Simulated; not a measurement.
We consider rock-salt EuSe, described by BLYP (plane waves, PAW).

Settings: plane-wave cutoff 520 eV, 16×16×16 k mesh, Fermi–Dirac smearing 0.05 eV, spin-polarised with parallel moments, scalar-relativistic PAW data made under PBE.

The volume scan:

```
V (Å³/atom)  E − E_lowest (meV/atom)  P (GPa)
-----------  -----------------------  -------
28.749                         14.49    2.669
29.361                          6.21    1.685
29.972                          1.50    0.799
30.584                          0.00    0.002
31.196                          1.39   -0.717
31.807                          5.38   -1.364
32.419                         11.72   -1.946
```

Task: Fit the third-order Birch–Murnaghan equation and give B0 and B′.

Result: V0 = 30.585 Å³/atom, B0 = 37.8 GPa, B′ = 4.2 (fit to the energies at full precision).

Measured, for comparison: bulk modulus 52 GPa (room temperature, no zero-point or thermal correction; as tabulated in arXiv:1003.2039). Computed (rounded) less measured: bulk modulus -27 %.

Note: the magnetic order was assumed, not searched for or taken from measurement; the 4f shell is treated without U or exact exchange, so its levels and filling can be wrong.

Spin–orbit coupling is not included; it can open a gap where bands touch, and shift volumes and moduli.

The program is a first-principles code.
